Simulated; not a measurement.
With plane-wave PAW LDA, Ta in the bcc (W type) structure (Im-3m) relaxes to a = 3.253 Å.

Electronic character: metallic (no gap).

The bulk modulus is 219 GPa. The relaxed-ion elastic constants in GPa are C11 = 303, C12 = 176, C44 = 70.5. The elastic constants imply a Debye temperature near 255 K.

Measured, for comparison: a (Å) 3.299 [static lattice; 0 K; as given in Daniel Mejia-Rodriguez, S. B. Trickey, Physical review. B. (2018), arXiv:1807.09216] against 3.253; B₀ (GPa) 198 [static lattice; 0 K; as given in H. Levämäki, M. P. J. Punkkinen, K. Kokko et al., Physical Review B (2014), arXiv:1402.3671] against 219; C11 (GPa) 266 [0 K or low temperature; 0 K; as given in Rui Wang, Xiaoxiao Ma, Linfeng Zhang et al., Physical Review Materials (2022), arXiv:2209.12322] against 303. The calculation is for a static lattice.

The cell was relaxed with LDA under the symmetry of its start. No spin polarisation was allowed. As this level gives no gap, shear constants depend on the k-mesh and smearing (Fermi–Dirac, 0.1 eV here). Scalar-relativistic: spin–orbit coupling is off unless named, which matters more the heavier the elements.

Potentials: the earlier of the program's two PAW sets. The files were generated under PBE; for other functionals the program regenerates the frozen cores, and for LDA and PBEsol the local potential too.
